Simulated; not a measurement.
MgI$_{2}$: computed property card

MgI₂:
```
MgI2
1.0
    4.07644     0.00000     0.00000
   -2.03822     3.53030     0.00000
    0.00000     0.00000     6.68897
Mg I
1 2
Direct
  0.00000   0.00000   0.00000
  0.33333   0.66667   0.24770
  0.66667   0.33333   0.75230
```

Space group P-3m1 (No. 164), CdI2 type; conventional cell a = b = 4.076 Å, c = 6.689 Å, α = β = 90.00°, γ = 120.00°.

Method: the unnamed program at the LDA level (PAW). The cell and atoms are relaxed at this level. Other levels are named where they apply.

Cell and energy:

Volume per atom: 32.09 Å³
Density: 4.80 g/cm³
Formation energy from the elements (no fitted shifts): -103 kJ/mol of atoms

Electronic structure:

Band gap: 3.30 eV (indirect)
Valence-band maximum: at Γ
Conduction-band minimum: off the standard path, at k = (0.000, 0.464, 0.318) in fractions of the reciprocal vectors
Smallest direct gap on the standard path: 3.59 eV
Electron effective mass: 0.25, 0.64, 0.64 mₑ (principal values)
Hole effective mass: 0.20, 2.9, 2.9 mₑ (principal values)

Mechanics:

Bulk modulus (Birch–Murnaghan fit): 16.7 GPa
Pressure derivative B′: 11.2
Elastic constants (relaxed ions, GPa): C11 = 51.5, C12 = 15.3, C13 = 7.9, C14 = -1.4, C33 = 23.7, C44 = 6.3
Mechanical stability: stable (all eigenvalues of C positive)
Hill bulk and shear moduli: 19.3 and 11.0 GPa
Young's modulus: 27.8 GPa
Poisson's ratio: 0.26
Debye temperature from the elastic constants: 158 K

Dielectric response:

* **Electronic dielectric constant ε∞ (DFPT)**: 4.75 (xx = yy), 4.32 (zz)
* **Static dielectric constant ε0 (ions relaxed, cell fixed)**: 8.88 (xx = yy), 5.19 (zz)
* **Born charges (a third of the trace)**: Mg +2.19, I -1.10 e

Phonons:

Highest zone-centre frequency (without LO–TO term): 269 cm⁻¹
Zone-centre stability: no imaginary mode at Γ
Dynamical stability on the path: stable (no imaginary branch)
Zero-point energy: 22.3 meV/atom
Vibrational entropy at 300 K: 43.8 J/(K·mol of atoms)

Measured values beside these (the calculation is for a static lattice, so differences also hold thermal and zero-point effects unless the basis says static lattice):

```tsv
quantity	measured	LDA	basis and source
ΔH_f (eV/atom)	-1.27	-1.07	room temperature; 298 K; as given in Amanda Wang, Ryan Kingsbury, Matthew McDermott et al., Scientific Reports (2021), doi:10.1038/s41598-021-94550-5
```

Symmetry was held in the LDA relaxation. A crystal of weakly bound layers computed without a dispersion correction: the cell and the soft elastic constants depend strongly on that. The references are the lowest solids computed at this level, not always the standard phases. Spin–orbit coupling is left out wherever it is not named.

Potentials: the later of the program's two PAW sets.
